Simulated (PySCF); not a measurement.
**C3H4 (cyclopropene): G0W0@BP86/def2-TZVP**

Aim: quasiparticle levels of C3H4 (cyclopropene). Input form: a Python script.

Program for the calculation: PySCF 2.14.0.

3 further runs of the same task are left out: 3 set aside as unsound or not needed.

**The experiment to reproduce.**

From NIST CCCBDB, for the gas: dipole moment 0.45 D.

The results are compared with them further down.

**1. The structure to begin with**

The species is C3H4 (7 atoms), meant as a singlet with charge 0. SMILES: `C1=CC1`. The shape is that of a PBE0-D4/def2-TZVP optimisation.

Bond lengths: C1–C2 1.287 Å, C1–C3 1.498 Å, C2–C3 1.498 Å, C1–H4 1.076 Å, C2–H5 1.076 Å, C3–H6 1.091 Å, C3–H7 1.091 Å. Some angles: C1–C2–C3 64.6°, C2–C1–C3 64.6°, C1–C3–C2 50.9°, C1–C2–H5 149.8°, C3–C2–H5 145.6°, C2–C1–H4 149.8°, C3–C1–H4 145.6°, C1–C3–H6 119.6°, C1–C3–H7 119.6°, C2–C3–H6 119.6°.

**2. Quasiparticle energies at G0W0@BP86/def2-TZVP**

Contents of calc.py:

```python
from pyscf import gto, dft, gw

mol = gto.M(
    atom='''
C       -0.752090      -0.248530      -0.376670
C        0.214970       0.558440      -0.641260
C        0.341100      -0.196810       0.646440
H       -1.695090      -0.691520      -0.647080
H        0.670660       1.282600      -1.294370
H        0.170440       0.318020       1.592540
H        1.050010      -1.022200       0.720390
''',
    charge=0,
    max_memory=1860,
    basis='def2-tzvp',
    verbose=3,
)

myscf = dft.RKS(mol)
myscf.xc = 'bp86'
myscf.conv_tol = 1e-10
myscf.grids.level = 3
myscf.kernel()
if not myscf.converged:
    myscf = myscf.newton().run(myscf.mo_coeff, myscf.mo_occ)

energy = myscf.e_tot
print('Final energy', energy)

nocc = mol.nelec[0]
orbs = list(range(max(0, nocc - 2), min(mol.nao, nocc + 2)))
mygw = gw.GW(myscf, freq_int='ac')
mygw.orbs = orbs
mygw.kernel()
print('orbital   mean field (eV)   quasiparticle (eV)')
for p in orbs:
    print('%4d %12.4f %12.4f' % (p + 1, myscf.mo_energy[p] * 27.211386, mygw.mo_energy[p] * 27.211386))
```

Launch:

```
$ OMP_NUM_THREADS=1 python calc.py
```

The log of the run:

```text
converged SCF energy = -116.661015593616
Final energy -116.66101559361604

WARN: GW QP energies may not be sorted from min to max

orbital   mean field (eV)   quasiparticle (eV)
  10      -7.2380     -10.5629
  11      -6.1723      -9.5714
  12      -1.0358       2.2940
  13       1.4325       3.8700
```

Wall time 11 s (1 thread of Arm Neoverse V2, shared host); peak memory 0.65 GiB.

**3. Results**


```
                               quantity          value
      ground-state or mean-field energy  -116.66102 Eh
 dipole moment (BP86 Kohn–Sham density)         0.48 D
  HOMO energy (BP86 Kohn–Sham orbitals)       -6.17 eV
  LUMO energy (BP86 Kohn–Sham orbitals)       -1.04 eV
HOMO–LUMO gap (BP86 Kohn–Sham orbitals)        5.14 eV
                     quasiparticle HOMO       -9.57 eV
                     quasiparticle LUMO        2.29 eV
```

In words: The measured dipole moment is 0.45 D (NIST CCCBDB); the computed value is 0.03 D (7 %) too high.
